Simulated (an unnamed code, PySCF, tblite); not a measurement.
# How well does each level of theory give the lattice constant a of zinc-blende InAs?

Reference value: 6.047 Å (measured, static lattice: zero-point anharmonic expansion removed; as tabulated in Mejia-Rodriguez and Trickey (2018), arXiv:1807.09216).

**Question.** Which of these levels comes closest to the reference?
A) GFN2-xTB (tblite)
B) r²SCAN (unnamed code)
C) MP2 (PySCF)
D) LDA (unnamed code)

**Answer.** D, LDA (unnamed code)

| level (code) | value (Å) | error (%) |
|---|---|---|
| GFN2-xTB (tblite) | 6.311 | +4.37 |
| LDA (unnamed code) | 6.026 | -0.35 |
| r²SCAN (unnamed code) | 6.109 | +1.03 |
| MP2 (PySCF) | 6.154 ± 0.02 | +1.77 |

Closest of the ranked levels: LDA (-0.35 %). Among them GFN2-xTB (+4.37 %) misses by most. Of the ranked levels only LDA lands within 0.5 %.

A ± on a computed value is a rough bar: the spread of its extrapolation, a floor set from checks against published values, or a statistical error. GFN2-xTB: the method was fitted mainly to molecules. GFN2-xTB, LDA: the gap of the solid is closed in this run. GFN2-xTB: the run uses a supercell at the zone centre in place of a k mesh. MP2: the In 4d shell is left out of the correlation, and the ± doesn't cover what this moves. Cutoffs differ between the levels. The unnamed code's density-functional and Hartree–Fock values are scalar-relativistic unless marked +SOC, with PAW data made under PBE.

Differences are worked out from the printed values.
